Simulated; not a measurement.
Input and output for C2H2Cl4 (`ClCC(Cl)(Cl)Cl`).

```yaml
crystal:
  periodic: [false, false, false]
  atoms:
    - {symbol: Cl, position_ang: [-0.884098, -1.532863, 1.256277]}
    - {symbol: C, position_ang: [0.331269, -0.667039, 0.318991]}
    - {symbol: C, position_ang: [-0.197925, 0.606878, -0.323118]}
    - {symbol: Cl, position_ang: [-1.504093, 0.253212, -1.454599]}
    - {symbol: Cl, position_ang: [1.170058, 1.316355, -1.209514]}
    - {symbol: Cl, position_ang: [-0.755671, 1.750296, 0.898733]}
    - {symbol: H, position_ang: [1.151411, -0.400977, 0.983562]}
    - {symbol: H, position_ang: [0.689050, -1.325852, -0.470333]}
basis:
  gaussian: {orbitals: aug-pcseg-2, final_grid: {core_spheres: 5, valence_spheres: 4, degree: 11}}
total_charge: 1
magnetization: {spin_polarized: true, initial_magnetization: 1}
hamiltonian: {xc: {name: wB97X}}
```

```sh
$ dft run in.yaml --threads 4 --pin off --events-out ev --progress --plain --max-ram 10444MiB
```

Output, abridged:

```
Functional definition: wB97X
  name "wB97X"
  cite "Chai & Head-Gordon, J. Chem. Phys. 128, 084106 (2008) doi:10.1063/1.2834918"
  cite "Becke, J. Chem. Phys. 107, 8554 (1997) doi:10.1063/1.475007"
  parameter omega = 0.3/bohr
  parameter cx = 0.157706
  parameter cx1 = 0.726479
  parameter cx2 = 1.04760
  parameter cx3 = -5.70635
  parameter cx4 = 13.2794
  parameter css1 = -4.33879
  parameter css2 = 18.2308
  parameter css3 = -31.7430
  parameter css4 = 17.2901
  parameter cos1 = 2.37031
  parameter cos2 = -11.3995
  parameter cos3 = 6.58405
  parameter cos4 = -3.78132
  # The coefficients of nought are those of the uniform gas.
  exchange = spin_sum(e_x_unif_sr(omega)*poly(b97_u_x, 1 - cx, cx1, cx2, cx3, cx4)) + cx*exact_x_sr(omega)
      + exact_x_lr(omega)
  correlation = spin_sum(e_c_pw_same_spin*poly(b97_u_same, 1, css1, css2, css3, css4))
      + integral(e_c_pw_opposite_spin*poly(b97_u_opposite, 1, cos1, cos2, cos3, cos4))
1846 factors; their error is unknown
576 factors; integrals over basis functions are off by at most 2.8e-5 eV
mean field evaluation 1: about -52185.3883 eV, gradient 2.3e1 eV
mean field evaluation 2: about -52186.4625 eV, gradient 1.8e1 eV
mean field evaluation 4: about -52187.9835 eV, gradient 1.4e0 eV
mean field evaluation 8: about -52187.9267 eV, gradient 1.8e-1 eV
mean field evaluation 16: about -52188.0828 eV, gradient 6.7e-2 eV
mean field -52188.08621861 eV, -1917.8767941785 hartree, gradient 3.7e-6 eV, S^2 0.755604; 6 other end points of the search recorded, 0 dependent functions left out
reference -52188.08615913 eV, -1917.8767919927 hartree; 41, 40 occupied and 297, 298 virtual orbitals, 1846 factors
Total energy: -52188.08615913 eV, -1917.8767919927 hartree
```

Hardware: 4 threads of an Arm Neoverse V1 on a shared host. Wall time 2.1 min, peak host memory 3.1 GiB.
